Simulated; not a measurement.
For rock-salt YN, r²SCAN-D4 (PAW) gives:

| Item | Value |
|---|---|
| lattice parameter a | 4.883 Å |
| bulk modulus | 172 GPa |

Question: What does PBE0 (PAW) give for the same quantities?

Answer: 
- lattice constant a: 4.883 Å (stays essentially unchanged)
- bulk modulus: 173 GPa (hardly moves)

For comparison: lattice constant a 4.877 Å (measured, temperature not stated, not corrected to a static lattice; as tabulated in Soto et al. (2007), arXiv:cond-mat/0703568).

Changes are worked out from the printed values.

Unless a cell is named, each level is at its own relaxed cell (r²SCAN-D4 14.56, PBE0 14.55 Å³/atom).

The program's density-functional and Hartree–Fock values are scalar-relativistic unless marked +SOC, with PAW data made under PBE.

The program is an electronic-structure code.
